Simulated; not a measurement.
**C₃HF₃: a spread of methods and bases**

How do the results and run time of C₃HF₃ respond when the settings are drawn wide?

Method: the settings change from run to run; program: unnamed code, Gaussian basis.

## (1) The relaxed structure

The structure was relaxed beforehand with PBE0-D4 in a triple-zeta def2 set.

SMILES `C#CC(F)(F)F`, 7 atoms, charge 0, spin multiplicity 1.

Atoms are counted from 1 here; the program's logs count them from 0.

Bond lengths: C1–C2 1.195 Å, C1–H7 1.066 Å, C2–C3 1.461 Å, C3–F4 1.335 Å, C3–F5 1.335 Å, C3–F6 1.335 Å. Angles: C2–C1–H7 180.0°, C1–C2–C3 180.0°, C2–C3–F4 111.2°, C2–C3–F5 111.2°, C2–C3–F6 111.2°, F4–C3–F5 107.7°, F4–C3–F6 107.7°, F5–C3–F6 107.7°.

## (2) wPBEh/def2-TZVP

Set apart from the defaults: charge +1, multiplicity 2, restricted open-shell orbitals, atoms shaken by 0.03 Å.

in.yaml

```yaml
crystal:
  periodic: [false, false, false]
  atoms:
    - {symbol: C, position_ang: [1.218653, -1.247115, 0.028407]}
    - {symbol: C, position_ang: [0.443235, -0.367592, 0.068349]}
    - {symbol: C, position_ang: [-0.592050, 0.656048, 0.006719]}
    - {symbol: F, position_ang: [-1.804086, 0.059454, -0.399021]}
    - {symbol: F, position_ang: [-0.339210, 1.520852, -0.915101]}
    - {symbol: F, position_ang: [-0.848218, 1.241115, 1.159456]}
    - {symbol: H, position_ang: [2.026869, -1.955589, 0.131658]}
basis:
  gaussian: {orbitals: def2-TZVP}
total_charge: 1
magnetization: {spin_polarized: false, initial_magnetization: 1}
hamiltonian: {xc: {name: wPBEh}}
output: {forces: true}
```

Launch:

```sh
$ dft run in.yaml --threads 2 --pin off --events-out ev --progress --plain --max-ram 4352MiB
```

Log (excerpt; [...] marks lines left out):

```text
Functional definition: wPBEh
  name "wPBEh"
  cite "Heyd, Scuseria & Ernzerhof, J. Chem. Phys. 118, 8207 (2003) doi:10.1063/1.1564060"
  cite "Krukau, Vydrov, Izmaylov & Scuseria, J. Chem. Phys. 125, 224106 (2006) doi:10.1063/1.2404663"
  cite "Heyd & Scuseria, J. Chem. Phys. 120, 7274 (2004) doi:10.1063/1.1668634"
  cite "Ernzerhof & Perdew, J. Chem. Phys. 109, 3313 (1998) doi:10.1063/1.476928"
  cite "Perdew, Burke & Ernzerhof, Phys. Rev. Lett. 77, 3865 (1996) doi:10.1103/PhysRevLett.77.3865"
  parent pbe
[...]
1052 factors; their error is unknown
72 factors; integrals over basis functions are off by at most 5.3e-7 eV
[...]
mean field -11257.84361904 eV, -413.7181221592 hartree, gradient 9.2e-6 eV, S^2 0.750000; 3 other end points of the search recorded, 0 dependent functions left out
[...]
reference -11257.84364727 eV, -413.7181231966 hartree; 23, 22 occupied and 169, 170 virtual orbitals, 1052 factors
Total energy: -11257.84364727 eV, -413.7181231966 hartree
Atom 0 at     1.218653    -1.247115     0.028407 Å, force     5.419958    -5.381680     0.212507 eV/Å
Atom 1 at     0.443235    -0.367592     0.068349 Å, force    -5.146661     4.673982     0.089047 eV/Å
Atom 2 at    -0.592050     0.656048     0.006719 Å, force    -4.237280     1.042831    -0.151438 eV/Å
Atom 3 at    -1.804086     0.059454    -0.399021 Å, force     2.332737    -0.259048     0.827748 eV/Å
Atom 4 at    -0.339210     1.520852    -0.915101 Å, force     0.961710     0.642470    -0.391563 eV/Å
Atom 5 at    -0.848218     1.241115     1.159456 Å, force     0.800297    -0.526636    -0.359749 eV/Å
Atom 6 at     2.026869    -1.955589     0.131658 Å, force    -0.130760    -0.191919    -0.226553 eV/Å
Dipole moment:     1.308524    -1.160867     0.083812 e Å
```

Wall time 12 s (2 threads of Intel Xeon 6975P-C, shared host); peak memory 0.73 GiB.

Largest force 7.641 eV/Å.

## (3) CCSD(T)/6-31++G**

Set apart from the defaults: atoms shaken by 0.03 Å, 1 DIIS vectors.

in.yaml

```yaml
crystal:
  periodic: [false, false, false]
  atoms:
    - {symbol: C, position_ang: [1.249017, -1.242966, 0.069815]}
    - {symbol: C, position_ang: [0.414110, -0.424195, 0.018920]}
    - {symbol: C, position_ang: [-0.688355, 0.627266, -0.016931]}
    - {symbol: F, position_ang: [-1.793252, 0.093557, -0.313649]}
    - {symbol: F, position_ang: [-0.311586, 1.556633, -0.934989]}
    - {symbol: F, position_ang: [-0.751977, 1.237299, 1.180056]}
    - {symbol: H, position_ang: [2.030526, -1.991637, 0.151427]}
basis:
  gaussian: {orbitals: "6-31++G**"}
hamiltonian: {xc: {name: HF}}
correlation: {method: ccsd_t, diis_vectors: 1}
```

The command is unchanged.

Log (excerpt; [...] marks lines left out):

```text
Functional definition: HF
  name "HF"
  cite "Fock, Z. Phys. 61, 126 (1930) doi:10.1007/BF01340294"
  parent pbe
[...]
1016 factors; integrals over basis functions are off by at most 7.6e-4 eV
[...]
mean field -11223.08522779 eV, -412.4407748410 hartree, gradient 1.3e-6 eV, S^2 0.000000; 0 other end points of the search recorded, 0 dependent functions left out
6 core orbitals not correlated: weight in the atoms' cores, before any rotation towards them, 1.000 or more for the frozen orbitals, at most 0.000 for the correlated occupied ones
reference -11223.08522779 eV, -412.4407748410 hartree; 17, 17 occupied and 97, 97 virtual orbitals, 1016 factors
second order -24.39084995 eV of doubles, -0.00000000 eV of singles
cycle   1  -24.00442967 eV  change    3.9e-1 eV  update   1.3e-1
[...]
cycle  13  -24.81064759 eV  change   -2.6e-5 eV  update   1.0e-5
perturbative correction -0.79806767 eV, -0.0293284461 hartree
Total energy: -11248.69394305 eV, -413.3818777686 hartree
```

It took 7.5 s on 2 threads of Intel Xeon 6975P-C, shared host; peak memory 0.7 GiB.

T1 0.014.

## (4) PBEsol/x2c-TZVPPall

Options: multiplicity 3, atoms shaken by 0.15 Å.

in.yaml

```yaml
crystal:
  periodic: [false, false, false]
  atoms:
    - {symbol: C, position_ang: [1.160631, -1.261518, 0.045642]}
    - {symbol: C, position_ang: [0.372810, -0.238634, -0.113264]}
    - {symbol: C, position_ang: [-0.795343, 0.842690, 0.040457]}
    - {symbol: F, position_ang: [-1.896323, 0.213177, -0.298873]}
    - {symbol: F, position_ang: [-0.000573, 1.627462, -0.921060]}
    - {symbol: F, position_ang: [-1.062067, 1.175247, 0.890453]}
    - {symbol: H, position_ang: [1.906521, -1.689255, -0.092252]}
basis:
  gaussian: {orbitals: x2c-TZVPPall}
magnetization: {spin_polarized: true, initial_magnetization: 2}
hamiltonian: {xc: {name: PBEsol}}
output: {forces: true}
```

Launched as before.

Log (excerpt; [...] marks lines left out):

```text
Functional definition: PBEsol
  name "PBEsol"
  cite "Perdew et al., Phys. Rev. Lett. 100, 136406 (2008) doi:10.1103/PhysRevLett.100.136406"
  cite "Perdew, Burke & Ernzerhof, Phys. Rev. Lett. 77, 3865 (1996) doi:10.1103/PhysRevLett.77.3865"
  parent pbesol
[...]
1067 factors; their error is unknown
[...]
mean field -11225.84433212 eV, -412.5421700549 hartree, gradient 7.5e-6 eV, S^2 2.004327; 5 other end points of the search recorded, 0 dependent functions left out
[...]
reference -11225.84436264 eV, -412.5421711764 hartree; 24, 22 occupied and 176, 178 virtual orbitals, 1067 factors
Total energy: -11225.84436264 eV, -412.5421711764 hartree
Relativity: scalar
Atom 0 at     1.160631    -1.261518     0.045642 Å, force   -11.748029     4.617498     4.061946 eV/Å
Atom 1 at     0.372810    -0.238634    -0.113264 Å, force    -1.219098     2.284361    -0.584804 eV/Å
Atom 2 at    -0.795343     0.842690     0.040457 Å, force    18.853096   -24.570882   -46.091666 eV/Å
Atom 3 at    -1.896323     0.213177    -0.298873 Å, force    -4.356090    -2.768081    -6.388587 eV/Å
Atom 4 at    -0.000573     1.627462    -0.921060 Å, force    -2.538974     2.121959     0.088026 eV/Å
Atom 5 at    -1.062067     1.175247     0.890453 Å, force   -11.465818    25.106173    51.837109 eV/Å
Atom 6 at     1.906521    -1.689255    -0.092252 Å, force    12.474912    -6.791028    -2.922024 eV/Å
Dipole moment:    -0.105683     0.191537     0.353198 e Å
```

Run time: 7 s. Hardware: 2 threads of Intel Xeon 6975P-C, shared host; peak memory 0.48 GiB.

Largest force 58.727 eV/Å, dipole 2.00 D, ⟨S²⟩ 2.004.

## (5) B2PLYP/def2-mTZVP

in.yaml

```yaml
crystal:
  periodic: [false, false, false]
  atoms:
    - {symbol: C, position_ang: [1.248816, -1.234058, 0.050647]}
    - {symbol: C, position_ang: [0.398882, -0.394294, 0.011037]}
    - {symbol: C, position_ang: [-0.640668, 0.631485, -0.036544]}
    - {symbol: F, position_ang: [-1.819363, 0.108557, -0.382196]}
    - {symbol: F, position_ang: [-0.341664, 1.581053, -0.926018]}
    - {symbol: F, position_ang: [-0.791362, 1.221494, 1.151493]}
    - {symbol: H, position_ang: [2.006559, -1.982337, 0.085880]}
basis:
  gaussian: {orbitals: def2-mTZVP}
hamiltonian: {xc: {name: B2PLYP}}
output: {forces: true}
```

Launched as before.

Log (excerpt; [...] marks lines left out):

```text
Functional definition: B2PLYP
  name "B2PLYP"
  cite "Grimme, J. Chem. Phys. 124, 034108 (2006) doi:10.1063/1.2148954"
  cite "Becke, Phys. Rev. A 38, 3098 (1988) doi:10.1103/PhysRevA.38.3098"
  cite "Lee, Yang & Parr, Phys. Rev. B 37, 785 (1988) doi:10.1103/PhysRevB.37.785"
[...]
1004 factors; integrals over basis functions are off by at most 9.4e-4 eV
[...]
mean field -11262.66714924 eV, -413.8953836246 hartree, gradient 2.5e-6 eV, S^2 0.000000; 0 other end points of the search recorded, 0 dependent functions left out
6 core orbitals not correlated: weight in the atoms' cores, before any rotation towards them, 1.000 or more for the frozen orbitals, at most 0.000 for the correlated occupied ones
reference -11262.66727799 eV, -413.8953883561 hartree; 17, 17 occupied and 94, 94 virtual orbitals, 1004 factors
second order -32.10351199 eV of doubles, -0.00000000 eV of singles
[...]
Total energy: -11271.33522623 eV, -414.2139295785 hartree
Atom 0 at     1.248816    -1.234058     0.050647 Å, force     0.548450    -0.540777     0.025261 eV/Å
Atom 1 at     0.398882    -0.394294     0.011037 Å, force    -0.420543     0.414037    -0.018782 eV/Å
Atom 2 at    -0.640668     0.631485    -0.036544 Å, force     0.472800    -0.465997     0.021267 eV/Å
Atom 3 at    -1.819363     0.108557    -0.382196 Å, force    -0.571067    -0.236505    -0.164543 eV/Å
Atom 4 at    -0.341664     1.581053    -0.926018 Å, force     0.130306     0.462025    -0.422598 eV/Å
Atom 5 at    -0.791362     1.221494     1.151493 Å, force    -0.083293     0.291587     0.563160 eV/Å
Atom 6 at     2.006559    -1.982337     0.085880 Å, force    -0.076654     0.075629    -0.003767 eV/Å
Dipole moment:     0.368636    -0.363955     0.017041 e Å
```

Wall time 3.3 s (2 threads of Intel Xeon 6975P-C, shared host).

Largest force 0.771 eV/Å, dipole 2.49 D.

## (6) r2SCAN/def2-SVPD

Changes to in.yaml since step 5:

```diff
@@ -11,4 +11,3 @@
 basis:
-  gaussian: {orbitals: def2-mTZVP}
-hamiltonian: {xc: {name: B2PLYP}}
-output: {forces: true}
+  gaussian: {orbitals: def2-SVPD}
+hamiltonian: {xc: {name: r2SCAN}}
```

Launched as before.

Log:

```text
Functional definition: r2SCAN
  name "r2SCAN"
  cite "Furness, Kaplan, Ning, Perdew & Sun, J. Phys. Chem. Lett. 11, 8208 (2020) doi:10.1021/acs.jpclett.0c02405"
  cite "Furness, Kaplan, Ning, Perdew & Sun, J. Phys. Chem. Lett. 11, 9248 (2020) doi:10.1021/acs.jpclett.0c03077"
  parent r2scan
  parameter k0 = 0.174
  parameter k1 = 0.065
  parameter a1 = 4.9479
  exchange = r2scan_x(k0 = k0, k1 = k1, a1 = a1)
  correlation = r2scan_c
1126 factors; their error is unknown
mean field evaluation 1: about -11257.5621 eV, gradient 5.0e1 eV
mean field evaluation 2: about -11253.7709 eV, gradient 6.8e1 eV
mean field evaluation 4: about -11262.3395 eV, gradient 6.4e0 eV
mean field evaluation 8: about -11262.3823 eV, gradient 1.6e-1 eV
mean field -11262.38235185 eV, -413.8849175137 hartree, gradient 7.6e-5 eV, S^2 0.000000; 0 other end points of the search recorded, 0 dependent functions left out
reference -11262.38236534 eV, -413.8849180091 hartree; 23, 23 occupied and 114, 114 virtual orbitals, 1126 factors
Total energy: -11262.38236534 eV, -413.8849180091 hartree
```

It took 1.4 s on 2 threads of Intel Xeon 6975P-C, shared host.

## (7) wB97X-V/6-31G

This run has a grid of angular degree 11, finite nuclei.

Changes to in.yaml since step 6:

```diff
@@ -11,3 +11,3 @@
 basis:
-  gaussian: {orbitals: def2-SVPD}
-hamiltonian: {xc: {name: r2SCAN}}
+  gaussian: {orbitals: 6-31G, final_grid: {core_spheres: 5, valence_spheres: 4, degree: 11}, nuclear_model: gaussian}
+hamiltonian: {xc: {name: wB97X-V}}
```

Same command.

Log (excerpt; [...] marks lines left out):

```text
Functional definition: wB97X-V
  name "wB97X-V"
  cite "Mardirossian & Head-Gordon, Phys. Chem. Chem. Phys. 16, 9904 (2014) doi:10.1039/C3CP54374A"
  cite "Becke, J. Chem. Phys. 107, 8554 (1997) doi:10.1063/1.475007"
  cite "Vydrov & Van Voorhis, J. Chem. Phys. 133, 244103 (2010) doi:10.1063/1.3521275"
[...]
      + integral(e_c_pw_opposite_spin*poly(b97_u_opposite, cos0, cos1)) + vv10(b, c)
638 factors; integrals over basis functions are off by at most 1.8e-4 eV
237 factors; integrals over basis functions are off by at most 2.8e-6 eV
[...]
mean field -11268.80300928 eV, -414.1208723219 hartree, gradient 1.9e-5 eV, S^2 0.000000; 0 other end points of the search recorded, 0 dependent functions left out
reference -11268.80300827 eV, -414.1208722848 hartree; 23, 23 occupied and 33, 33 virtual orbitals, 638 factors
Total energy: -11268.80300827 eV, -414.1208722848 hartree
```

Wall time 0.9 s (2 threads of Intel Xeon 6975P-C, shared host).

## (8) revPBE/def2-TZVP

Options: unrestricted orbitals, atoms shaken by 0.03 Å, density fitting with cc-pVTZ-jkfit, relativity set to scalar.

in.yaml

```yaml
crystal:
  periodic: [false, false, false]
  atoms:
    - {symbol: C, position_ang: [1.300639, -1.242691, 0.025546]}
    - {symbol: C, position_ang: [0.409195, -0.395651, 0.067866]}
    - {symbol: C, position_ang: [-0.652216, 0.626307, -0.025765]}
    - {symbol: F, position_ang: [-1.799085, 0.138082, -0.407966]}
    - {symbol: F, position_ang: [-0.355310, 1.546703, -0.949954]}
    - {symbol: F, position_ang: [-0.787843, 1.229403, 1.151524]}
    - {symbol: H, position_ang: [1.975031, -2.018748, 0.096335]}
basis:
  gaussian: {orbitals: def2-TZVP, fitting: {mean_field: cc-pVTZ-jkfit}}
magnetization: {spin_polarized: true, initial_magnetization: 0}
hamiltonian: {xc: {name: revPBE}, pseudopotentials: {relativity: scalar}}
output: {forces: true}
```

Launched as before.

Log (excerpt; [...] marks lines left out):

```text
Functional definition: revPBE
  name "revPBE"
  cite "Zhang & Yang, Phys. Rev. Lett. 80, 890 (1998) doi:10.1103/PhysRevLett.80.890"
  cite "Perdew, Burke & Ernzerhof, Phys. Rev. Lett. 77, 3865 (1996) doi:10.1103/PhysRevLett.77.3865"
[...]
504 factors; integrals over basis functions are off by at most 8.3e-1 eV
[...]
mean field -11284.69711411 eV, -414.7049699012 hartree, gradient 6.6e-5 eV, S^2 0.000000; 0 other end points of the search recorded, 0 dependent functions left out
[...]
reference -11284.69714967 eV, -414.7049712081 hartree; 23, 23 occupied and 169, 169 virtual orbitals, 504 factors
Total energy: -11284.69714967 eV, -414.7049712081 hartree
Relativity: scalar
Atom 0 at     1.300639    -1.242691     0.025546 Å, force    -2.714049     2.512905     0.181556 eV/Å
Atom 1 at     0.409195    -0.395651     0.067866 Å, force     1.454888    -1.476733    -0.375941 eV/Å
Atom 2 at    -0.652216     0.626307    -0.025765 Å, force     1.788250    -0.391173    -0.139500 eV/Å
Atom 3 at    -1.799085     0.138082    -0.407966 Å, force    -2.299755    -1.370900    -0.222297 eV/Å
Atom 4 at    -0.355310     1.546703    -0.949954 Å, force     0.810232     1.227396    -0.777474 eV/Å
Atom 5 at    -0.787843     1.229403     1.151524 Å, force    -0.333047     0.769839     1.299558 eV/Å
Atom 6 at     1.975031    -2.018748     0.096335 Å, force     1.293481    -1.271334     0.034098 eV/Å
Dipole moment:     0.249627    -0.309989     0.029833 e Å
```

It took 2 s on 2 threads of Intel Xeon 6975P-C, shared host.

Largest force 3.703 eV/Å, dipole 1.92 D, ⟨S²⟩ 0.000.

## (9) RPBE/cc-pVTZ

This run has D3(BJ) dispersion, the search for lower states set to off.

in.yaml

```yaml
crystal:
  periodic: [false, false, false]
  atoms:
    - {symbol: C, position_ang: [1.248816, -1.234058, 0.050647]}
    - {symbol: C, position_ang: [0.398882, -0.394294, 0.011037]}
    - {symbol: C, position_ang: [-0.640668, 0.631485, -0.036544]}
    - {symbol: F, position_ang: [-1.819363, 0.108557, -0.382196]}
    - {symbol: F, position_ang: [-0.341664, 1.581053, -0.926018]}
    - {symbol: F, position_ang: [-0.791362, 1.221494, 1.151493]}
    - {symbol: H, position_ang: [2.006559, -1.982337, 0.085880]}
basis:
  gaussian: {orbitals: cc-pVTZ}
hamiltonian: {xc: {name: RPBE}, dispersion: d3bj}
scf: {lower_state_search: off}
```

Same command.

Log (excerpt; [...] marks lines left out):

```text
Functional definition: RPBE
  name "RPBE"
  cite "Hammer, Hansen & Nørskov, Phys. Rev. B 59, 7413 (1999) doi:10.1103/PhysRevB.59.7413"
  cite "Perdew, Burke & Ernzerhof, Phys. Rev. Lett. 77, 3865 (1996) doi:10.1103/PhysRevLett.77.3865"
[...]
990 factors; their error is unknown
[...]
mean field -11279.04777854 eV, -414.4973606483 hartree, gradient 1.2e-6 eV, S^2 0.000000; 0 other end points of the search recorded, 0 dependent functions left out
reference -11279.04780322 eV, -414.4973615552 hartree; 23, 23 occupied and 171, 171 virtual orbitals, 990 factors
Total energy: -11279.62821535 eV, -414.5186913076 hartree
Checks for a lower state left out: stability, starts, cluster_reference, orbital_swaps, neighbouring_geometries, increment
```

Wall time 0.7 s (2 threads of Intel Xeon 6975P-C, shared host).

## (10) The runs in one table

| level | charge | multiplicity | geometry | functions | energy (eV) | time |
| --- | --- | --- | --- | --- | --- | --- |
| wPBEh/def2-TZVP | 1 | 2 | shaken | 192 | -11257.844 | 12 s |
| CCSD(T)/6-31++G** | 0 | 1 | shaken | 120 | -11248.694 | 7.5 s |
| PBEsol/x2c-TZVPPall | 0 | 3 | shaken | 200 | -11225.844 | 7 s |
| B2PLYP/def2-mTZVP | 0 | 1 | relaxed | 117 | -11271.335 | 3.3 s |
| r2SCAN/def2-SVPD | 0 | 1 | relaxed | 137 | -11262.382 | 1.4 s |
| wB97X-V/6-31G | 0 | 1 | relaxed | 56 | -11268.803 | 0.9 s |
| revPBE/def2-TZVP | 0 | 1 | shaken | 192 | -11284.697 | 2 s |
| RPBE/cc-pVTZ | 0 | 1 | relaxed | 194 | -11279.628 | 0.7 s |

## (11) What came out

| quantity | value |
| --- | --- |
| runs | 8 |
| quickest | RPBE/cc-pVTZ, 0.7 s |
| slowest | wPBEh/def2-TZVP, 12 s |
| spread of total energies, same state and geometry | 17.2 eV |

wPBEh/def2-TZVP took 17 times as long as RPBE/cc-pVTZ. The jobs differ in tasks and options as well as level. Total energies at one charge and spin differ by 17 eV between levels, so only differences within one level mean anything. At the PBE0-D4/def2-TZVP geometry and in the same state, runs without warnings or point charges leave forces up to 0.77 eV/Å (B2PLYP/def2-mTZVP), against 3.7 eV/Å where the atoms were moved.
